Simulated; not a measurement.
# BSiN+ (doublet): trial inputs and their diagnosis

3 inputs are run for BSiN+ (doublet) as typed; the log has to tell whether the result can be used and what must change.

The runs use an electronic-structure code, Gaussian basis; the settings change from run to run.

31 further runs of the same task are left out: 6 for a known fault of the program, 11 that didn't finish, 14 set aside as unsound or not needed. Runs told in other sessions of the task aren't counted.

### Step 1. The system

The geometry is a PBE0/def2-TZVP stationary point (not a proven minimum) of the parent state, kept for this charge and spin.

3 atoms, charge 1, spin multiplicity 2.

Atoms are counted from 1 here; the program's logs count them from 0.

Bond lengths: B1–N2 1.274 Å, N2–Si3 1.674 Å. Angles: B1–N2–Si3 180.0°.

As a file:

| atom | x (Å) | y (Å) | z (Å) |
| --- | --- | --- | --- |
| B1 | 0.0000 | 0.0000 | -1.4078 |
| N2 | 0.0000 | 0.0000 | -0.1333 |
| Si3 | 0.0000 | 0.0000 | 1.5410 |

### Step 2. Input 1

in.yaml

```yaml
crystal:
  periodic: [false, false, false]
  atoms:
    - {symbol: B, position_ang: [0.000000, 0.000000, -1.407767]}
    - {symbol: N, position_ang: [0.000000, 0.000000, -0.133267]}
    - {symbol: Si, position_ang: [0.000000, 0.000000, 1.541033]}
basis:
  gaussian: {orbitals: 6-31G}
total_charge: 1
magnetization: {spin_polarized: false, initial_magnetization: 1}
correlation: {method: sc_nevpt2, electrons: all, active_space: {window: {electrons: 1, orbitals: 2}}}
output: {forces: true}
```

Started as:

```sh
$ dft run in.yaml --threads 1 --pin off --events-out ev --progress --plain --max-ram 2393MiB
```

What it wrote:

```text
Functional definition: HF
  name "HF"
  cite "Fock, Z. Phys. 61, 126 (1930) doi:10.1007/BF01340294"
  parent pbe
  exchange = exact_x
  correlation = 0
398 factors; integrals over basis functions are off by at most 1.1e-4 eV
mean field evaluation 1: about -9994.9454 eV, gradient 6.4e1 eV
mean field evaluation 2: about -9995.0738 eV, gradient 6.3e1 eV
mean field evaluation 4: about -10005.2438 eV, gradient 4.9e0 eV
mean field evaluation 8: about -10005.4397 eV, gradient 2.9e-1 eV
mean field evaluation 16: about -9997.7034 eV, gradient 3.6e1 eV
mean field evaluation 32: about -10001.1485 eV, gradient 3.0e0 eV
mean field -10005.44038652 eV, -367.6931522735 hartree, gradient 2.5e-6 eV, S^2 0.750000; 3 other end points of the search recorded, 0 dependent functions left out
reference -10005.44038652 eV, -367.6931522735 hartree; 13, 12 occupied and 18, 19 virtual orbitals, 398 factors
state -10005.44038652 eV, -367.6931522735 hartree
state -10005.44038652 eV, -367.6931522735 hartree; corrected -10010.28003536 eV, -367.8710060878 hartree
WARN: 1 active orbitals are nearly empty or full. The corrections depend on them more than the energy does, and are more stable in an active space without them
the calculation of the forces begins
Error: an active orbital is full or empty, and SC-NEVPT2 has no forces then: leave it out of the active space
```

It took 0.9 s on 1 thread of Intel Xeon Platinum 8259CL at 2.50GHz, shared host.

What is wrong: The run stopped with an error. It says: «an active orbital is full or empty, and SC-NEVPT2 has no forces then: leave it out of the active space». Cure: drop the forces, or choose an active space whose orbitals are all partly filled.

### Step 3. Input 2

in.yaml

```yaml
crystal:
  periodic: [false, false, false]
  atoms:
    - {symbol: B, position_ang: [0.000000, 0.000000, -1.407767]}
    - {symbol: N, position_ang: [0.000000, 0.000000, -0.133267]}
    - {symbol: Si, position_ang: [0.000000, 0.000000, 1.541033]}
basis:
  gaussian: {orbitals: 6-31G}
total_charge: 1
magnetization: {spin_polarized: true, initial_magnetization: 2}
hamiltonian: {xc: {name: PBE0}, pseudopotentials: {relativity: scalar}}
correlation: {method: bccd_t, electrons: outside_noble_gas}
scf: {lower_state_search: off}
output: {forces: true}
```

Launched as before.

What it wrote:

```text
Error: a molecule whose nuclei and cores have a total charge of 26 cannot have a net charge of 1 together with 2 unpaired electrons
```

It took 0.03 s on 1 thread of Intel Xeon Platinum 8259CL at 2.50GHz, shared host.

What is wrong: The run was refused. The number of unpaired electrons doesn't fit the electron count. Fix: make charge and initial_magnetization agree.

### Step 4. Input 3

in.yaml

```yaml
crystal:
  periodic: [false, false, false]
  atoms:
    - {symbol: B, position_ang: [0.050000, 0.050000, -0.133267]}
    - {symbol: N, position_ang: [0.000000, 0.000000, -0.133267]}
    - {symbol: Si, position_ang: [0.000000, 0.000000, 1.541033]}
basis:
  gaussian: {orbitals: cc-pVDZ}
total_charge: 1
magnetization: {spin_polarized: true, initial_magnetization: 1}
hamiltonian: {pseudopotentials: {relativity: scalar}}
correlation: {method: bccd_t, electrons: outside_noble_gas}
```

The command is unchanged.

What it wrote (excerpt; [...] marks lines left out):

```text
Functional definition: HF
  name "HF"
  cite "Fock, Z. Phys. 61, 126 (1930) doi:10.1007/BF01340294"
  parent pbe
[...]
453 factors; integrals over basis functions are off by at most 1.1e-3 eV
[...]
a density is far from that of the atoms, so the factors are made again for it
519 factors; integrals over basis functions are off by at most 9.3e-5 eV
[...]
mean field -5027.46787569 eV, -184.7560366914 hartree, gradient 4.0e-6 eV, S^2 1.399894; 30 other end points of the search recorded, 0 dependent functions left out
determinant -5027.46787569 eV, -184.7560366914 hartree, with singles and doubles -5030.96296097 eV, -184.8844787066 hartree
determinant -5027.34683605 eV, -184.7515885667 hartree, with singles and doubles -5030.93057234 eV, -184.8832884464 hartree
determinant -5026.87807949 eV, -184.7343620811 hartree, with singles and doubles -5030.26490762 eV, -184.8588257191 hartree
[...]
determinant -5024.33598659 eV, -184.6409418900 hartree, with singles and doubles -5028.34678843 eV, -184.7883361391 hartree
determinant -5027.46787569 eV, -184.7560366914 hartree, with singles and doubles -5030.98831575 eV, -184.8854104774 hartree
determinant -5027.34683605 eV, -184.7515885667 hartree, with singles and doubles -5030.94979838 eV, -184.8839949903 hartree
7 core orbitals not correlated: weight in the atoms' cores, before any rotation towards them, 0.730 or more for the frozen orbitals, at most 0.027 for the correlated occupied ones
reference -5027.46787569 eV, -184.7560366914 hartree; 6, 5 occupied and 33, 34 virtual orbitals, 519 factors
second order -2.75060858 eV of doubles, -0.00000000 eV of singles
cycle   1  -3.54948873 eV  change   -2.9e-2 eV  update   2.3e-2
[...]
cycle  14  -3.51873967 eV  change    4.8e-6 eV  update   1.1e-5
perturbative correction -0.09318004 eV, -0.0034243034 hartree
Total energy: -5031.07979540 eV, -184.8887722926 hartree
Relativity: scalar
```

It took 46 s on 1 thread of Intel Xeon Platinum 8259CL at 2.50GHz, shared host.

Diagnosis: The run converged, which proves nothing about the input. One atom lies on top of another. The shortest distance is 0.07 Å, against 1.27 Å in the geometry of step 1. Its energy belongs to another geometry. Cure: restore its position.

### Step 5. How the runs ended

| input | level | ended | cause | time |
| --- | --- | --- | --- | --- |
| 1 | NEVPT2(1,2)/6-31G | stopped by an error | an active orbital is full or empty, and SC-NEVPT2 has no forces then: leave it out of the active space | 0.9 s |
| 2 | BCCD(T)/6-31G | refused | the number of unpaired electrons doesn't fit the electron count | 0.03 s |
| 3 | BCCD(T) on UHF/cc-pVDZ | converged | one atom lies on top of another | 46 s |

1 stopped by an error, 1 refused, 1 converged. The input that converges on a wrong geometry or spin is the dangerous one: no error points at it, so geometry and ⟨S²⟩ have to be checked.
